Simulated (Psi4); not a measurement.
# wB97M-V/heavy-aug-cc-pVDZ (sweep point 3) run of SO2 (sulfur dioxide)

What is the energy change on altering one bond length of SO2 (sulfur dioxide) at wB97M-V/heavy-aug-cc-pVDZ (sweep point 3)? Input form: a Python script.

The results are computed with Psi4 1.11.

**Experimental background.**

In its ground state SO$_2$ is a bent molecule with two equivalent, short S–O bonds of multiple-bond character, whose motions are a symmetric stretch $\nu_1$, a bend $\nu_2$ and an antisymmetric stretch $\nu_3$.

For the ground state, FTIR absorption of 1000 µL/L SO$_2$ in SF$_6$ at about atmospheric pressure has its characteristic peak at $1360$ cm$^{-1}$ [2]. The source calls this the symmetrical stretch [2], but the position is that of $\nu_3$; $\nu_1$ lies well below it. The monomer in its stable site in solid argon at 10 K has $\nu_3$ at $1355.0$ cm$^{-1}$ [3], and the small difference may come from the matrix.

Most of the values here are for the excited $\tilde{C}\,^1B_2$ state. Its 0–0 origin, from rotationally resolved UV spectra of earlier work, is $42573.450 \pm 0.004$ cm$^{-1}$ (uncertainties for this state are $2\sigma$) [1]. This origin includes the change in zero-point energy, which puts it roughly 700 cm$^{-1}$ below the difference between the potential minima. The same earlier work gives $\nu_2 = 377.483 \pm 0.004$ cm$^{-1}$, and a Coriolis-deperturbed fit based on earlier data gives $\nu_1 = 960.047 \pm 0.019$ cm$^{-1}$ [1].

IR-UV double resonance fluorescence in a supersonic jet places the $\nu_3$ fundamental at $212.576 \pm 0.006$ cm$^{-1}$ and the deperturbed levels $(0,0,3)$ and $(0,0,5)$ at $890.943 \pm 0.011$ and $1595.795 \pm 0.013$ cm$^{-1}$ [1]. The step from one to three quanta is thus 678 cm$^{-1}$, more than three times the fundamental, so no harmonic ladder describes this mode. Combination levels include $(0,1,1)$ at $582.196 \pm 0.010$ cm$^{-1}$, also deperturbed, and $(1,0,1)$ at $1261.311 \pm 0.007$ cm$^{-1}$ [1].

The effective rotational constants of the $\tilde{C}$ zero-point level, again from earlier work, are $A = 1.15050 \pm 0.00009$, $B = 0.34751 \pm 0.00005$ and $C = 0.26537 \pm 0.00004$ cm$^{-1}$ [1]. With one quantum of $\nu_3$ they become $1.1474 \pm 0.0016$, $0.3444 \pm 0.0005$ and $0.2614 \pm 0.0004$ cm$^{-1}$ [1].

In the absorption band between 190 and 220 nm, trace SO$_2$ in SF$_6$ has a peak at $205.79$ nm, located from the common zero of first-derivative spectra taken with an excimer lamp [4]. It is a single vibronic feature and not a vertical excitation energy.

Double ionisation of an effusive jet by $40.81$ eV photons, followed by electron and ion coincidences, yields O$_2^+$ + S$^+$ with an onset at about $35.3$ eV and peak intensity at about $36.2$ eV [5]. The channel arises from dication states in the region of $^3B_1$, $^1B_1$ and $^1B_2$, and its onset is well above the thermodynamic threshold for ground-state products [5].

Sources

[1] "Observation of b$_2$ symmetry vibrational levels of the SO$_2$ $\tilde{\mbox{C}}$ $^1$B$_2$ state: Vibrational level staggering, Coriolis interactions, and rotation-vibration constants" (2016, arXiv:1604.06817)
[2] "Electrochemical and Infrared Absorption Spectroscopy Detection of SF6 Decomposition Products" (2017, doi:10.3390/s17112627)
[3] "Structure and IR Spectroscopic Properties of HNCO Complexes with SO2 Isolated in Solid Argon" (2021, doi:10.3390/molecules26216441)
[4] "Application of Excimer Lamp in Quantitative Detection of SF6 Decomposition Component SO2" (2021, doi:10.3390/s21248165)
[5] "Abiotic molecular oxygen production -- ionic pathway from sulphur dioxide" (2021, arXiv:2108.12672)

This is context; the session makes no direct comparison.

## (1) The molecule

SO2: 3 atoms, total charge 0, spin state singlet. As SMILES, `O=S=O`. The shape is that of a GFN2-xTB optimisation.

Bond lengths: O1–S2 1.434 Å, S2–O3 1.434 Å. Angles: O1–S2–O3 116.4°.

## (2) A single-point energy at wB97M-V/heavy-aug-cc-pVDZ (sweep point 3)

Input file o2s.py:

```python
import psi4

psi4.set_memory(1600000000)
psi4.set_num_threads(1)
psi4.core.set_output_file('run.log', False)

m = psi4.geometry("""
0 1
O     -0.970250     0.629650    -0.459050
S      0.280030     0.371410     0.194090
O      0.690220    -1.001060     0.264960
symmetry c1
""")

psi4.set_options(dict(basis='heavy-aug-cc-pVDZ', puream=True, scf_type='pk', dft_radial_points=99, dft_spherical_points=590))

e_tot = psi4.energy('wb97m-v', molecule=m)
print('E =', round(e_tot, 9))
```

Run with:

```console
$ python o2s.py
```

run.log:

```text
[...]
  Running in c1 symmetry.
[...]
  Nuclear repulsion =  108.356578885425023
[...]
  Multiplicity = 1
[...]
  Nalpha       = 16
  Nbeta        = 16
[...]
    Number of basis functions: 73
[...]
   @RKS iter   1:  -548.35587524056518    7.29625e-02   9.85599e-03 ADIIS/DIIS
[...]
   @RKS iter   9:  -548.56194827043373   -6.22128e-09   2.24438e-07 DIIS
[...]
    Orbital Energies [Eh]
    ---------------------
    Doubly Occupied:
       1A    -89.416622     2A    -19.414758     3A    -19.414729
       4A     -8.318773     5A     -6.227934     6A     -6.227624
       7A     -6.222170     8A     -1.295232     9A     -1.194114
      10A     -0.766799    11A     -0.616438    12A     -0.616297
      13A     -0.611737    14A     -0.476998    15A     -0.465457
      16A     -0.439837
[...]
  @RKS Final Energy:  -548.56194827043373
   => Energetics <=
    Nuclear Repulsion Energy =            108.3565788854250229
    One-Electron Energy =                -970.1147038064780190
    Two-Electron Energy =                 345.4239508129946898
    DFT Exchange-Correlation Energy =     -32.3603531043689259
    Empirical Dispersion Energy =           0.0000000000000000
    VV10 Nonlocal Energy =                  0.1325789419934446
    Total Energy =                       -548.5619482704337315
[...]
 Multipole Moments:
 ------------------------------------------------------------------------------------
     Multipole            Electronic (a.u.)      Nuclear  (a.u.)        Total (a.u.)
 ------------------------------------------------------------------------------------
 L = 1.  Multiply by 2.5417464519 to convert [e a0] to [Debye]
 Dipole X            :          0.5062264            0.0042658            0.5104921
 Dipole Y            :          0.5580179            0.0046990            0.5627169
 Dipole Z            :          0.0000000            0.0000000            0.0000000
 Magnitude           :                                                    0.7597713
[...]
```

The script printed:

```text
E = -548.56194827
```

Run time: 29 s. Hardware: 1 thread of Intel Xeon Platinum 8375C at 2.90GHz (Ice Lake), shared host; peak memory 1.2 GiB.

## (3) The distorted shape, same level

Input file calc.py:

```python
import psi4

psi4.set_memory(1600000000)
psi4.set_num_threads(1)
psi4.set_output_file('output.dat', False)

m = psi4.geometry("""
0 1
O     -1.298409     1.727651    -0.515747
S     -0.048129     1.469411     0.137393
O      0.690220    -1.001060     0.264960
symmetry c1
""")

psi4.set_options({
    'basis': 'heavy-aug-cc-pVDZ',
    'puream': True,
    'scf_type': 'pk',
    'dft_radial_points': 99,
    'dft_spherical_points': 590,
})

e, wfn = psi4.energy("wb97m-v", molecule=m, return_wfn=True)
print(f'total energy {e:.8f} hartree = {e * 27.211386:.5f} eV')
for k, v in sorted(psi4.core.scalar_variables().items()):
    print(f'{k:45s} {v:18.10f}')
```

Run with:

```console
$ python calc.py
```

output.dat:

```text
[...]
  Running in c1 symmetry.
[...]
  Nuclear repulsion =   83.243426766693247
[...]
  Multiplicity = 1
[...]
  Nalpha       = 16
  Nbeta        = 16
[...]
    Number of basis functions: 73
[...]
   @RKS iter   1:  -547.42662821056842    8.71922e-02   1.54687e-02 ADIIS/DIIS
[...]
   @RKS iter  19:  -548.31407060727031   -2.29449e-07   8.37112e-07 DIIS
[...]
    Orbital Energies [Eh]
    ---------------------
    Doubly Occupied:
       1A    -89.410760     2A    -19.496306     3A    -19.401546
       4A     -8.319112     5A     -6.230669     6A     -6.227640
       7A     -6.218954     8A     -1.307603     9A     -0.993098
      10A     -0.839011    11A     -0.621570    12A     -0.615354
      13A     -0.615119    14A     -0.389053    15A     -0.387474
      16A     -0.379631
[...]
  @RKS Final Energy:  -548.31407060727031
   => Energetics <=
    Nuclear Repulsion Energy =             83.2434267666932470
    One-Electron Energy =                -920.0700536331661397
    Two-Electron Energy =                 320.5129216239795369
    DFT Exchange-Correlation Energy =     -32.1348612233973796
    Empirical Dispersion Energy =           0.0000000000000000
    VV10 Nonlocal Energy =                  0.1344958586204558
    Total Energy =                       -548.3140706072703097
[...]
 Multipole Moments:
 ------------------------------------------------------------------------------------
     Multipole            Electronic (a.u.)      Nuclear  (a.u.)        Total (a.u.)
 ------------------------------------------------------------------------------------
 L = 1.  Multiply by 2.5417464519 to convert [e a0] to [Debye]
 Dipole X            :         -0.0810337            0.0029426           -0.0780911
 Dipole Y            :          1.5579417            0.0093295            1.5672712
 Dipole Z            :          0.0000000           -0.0000000            0.0000000
 Magnitude           :                                                    1.5692155
[...]
```

On the terminal:

```text
total energy -548.31407061 hartree = -14920.38582 eV
CURRENT ENERGY                                   -548.3140706073
CURRENT REFERENCE ENERGY                         -548.3140706073
DD SOLVATION ENERGY                                 0.0000000000
DFT FUNCTIONAL TOTAL ENERGY                      -548.3140706073
DFT TOTAL ENERGY                                 -548.3140706073
DFT VV10 ENERGY                                     0.1344958586
DFT XC ENERGY                                     -32.1348612234
GRID ELECTRONS ALPHA                               15.9999993062
GRID ELECTRONS BETA                                15.9999993062
GRID ELECTRONS TOTAL                               31.9999986125
NUCLEAR REPULSION ENERGY                           83.2434267667
ONE-ELECTRON ENERGY                              -920.0700536332
PCM POLARIZATION ENERGY                             0.0000000000
PE ENERGY                                           0.0000000000
SCF ITERATION ENERGY                             -548.3140706073
SCF ITERATIONS                                     19.0000000000
SCF TOTAL ENERGY                                 -548.3140706073
TWO-ELECTRON ENERGY                               320.5129216240
XC GRID RADIAL POINTS                              99.0000000000
XC GRID SPHERICAL POINTS                          590.0000000000
XC GRID TOTAL POINTS                           171851.0000000000
```

It took 53 s on 1 thread of Intel Xeon Platinum 8375C at 2.90GHz (Ice Lake), shared host; peak memory 1.2 GiB.

## (4) Summary of results

At wB97M-V/heavy-aug-cc-pVDZ (sweep point 3):

```
                                                         quantity          value
                                        first shape: total energy  -548.56195 Eh
                                       first shape: dipole moment         1.93 D
                                         first shape: HOMO energy      -11.97 eV
                                         first shape: LUMO energy       -1.26 eV
                                       first shape: HOMO–LUMO gap       10.70 eV
                                    distorted shape: total energy  -548.31407 Eh
                                   distorted shape: dipole moment         3.99 D
                                     distorted shape: HOMO energy      -10.33 eV
                                     distorted shape: LUMO energy       -3.66 eV
                                   distorted shape: HOMO–LUMO gap        6.67 eV
energy change with the S2–O3 bond stretched from 1.434 to 2.582 Å       6.745 eV
```

**Reading.** With the S2–O3 bond stretched from 1.434 to 2.582 Å the energy rises by 6.75 eV (651 kJ/mol). The first shape isn't relaxed at this level, so the change isn't measured from a minimum. A restricted reference can't describe the breaking bond well at this length.
